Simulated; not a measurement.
Q: LiTaO$_{3}$ in space group R3c (No. 161; Li on 6a, Ta on 6a, O on 18b) is relaxed with PBEsol (plane waves, PAW). What lattice parameters of the conventional cell result?

A: a = 5.140 Å, c = 13.772 Å.

Q: Give the free coordinates with the occupied sites.

A: In one choice of origin and axes:

| atom | site | symmetry | x | y | z |
|---|---|---|---|---|---|
| Li | 6a | 3. | 0.0000 | 0.0000 | 0.2829 |
| Ta | 6a | 3. | 0.0000 | 0.0000 | 0.4998 |
| O | 18b | 1 | 0.0482 | 0.3439 | 0.0695 |

Q: Is it a metal or does it have a gap at this level?

A: A gap of 3.79 eV.

Measured, for comparison: gap (eV) 3.93 [experimental column, as cited; temperature not stated; as given in arXiv:1204.4024] against 3.79 (3.67 with spin–orbit coupling); HSE06 5.37. The calculation is for a static lattice.

The cell was relaxed with PBEsol under the symmetry of its start. The run is not spin-polarised. Spin–orbit coupling is left out wherever it is not named.

Potentials: the later of the program's two PAW sets.
